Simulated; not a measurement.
In r²SCAN (plane waves, PAW), NiSb in the NiAs type structure (P6_3/mmc) relaxes to a = 3.930 Å, c = 5.124 Å. Against the elements it lies at -255 meV/atom, with no fitted shifts.

Electronic character: metallic (no gap). Gap from r²SCAN with spin–orbit coupling: none (metallic). The magnetic state found is non-magnetic (starting moments vanished).

The bulk modulus is 125 GPa. Bader charges are Ni -0.20, Sb +0.20 e.

Measured, for comparison: ΔH_f (eV/atom) -0.34 [room temperature; 298 K; sources disagree; as given in Yubo Zhang, Daniil A. Kitchaev, Julia Yang et al., npj Computational Materials (2018), doi:10.1038/s41524-018-0065-z] against -0.26. The calculation is for a static lattice.

The cell was relaxed with r²SCAN under the symmetry of its start. The workflow began spin-polarised and lost its moments. The references are the lowest solids computed at this level, not always the standard phases. Scalar-relativistic: spin–orbit coupling is off unless named, which matters more the heavier the elements.

Potentials: the later of the program's two PAW sets.
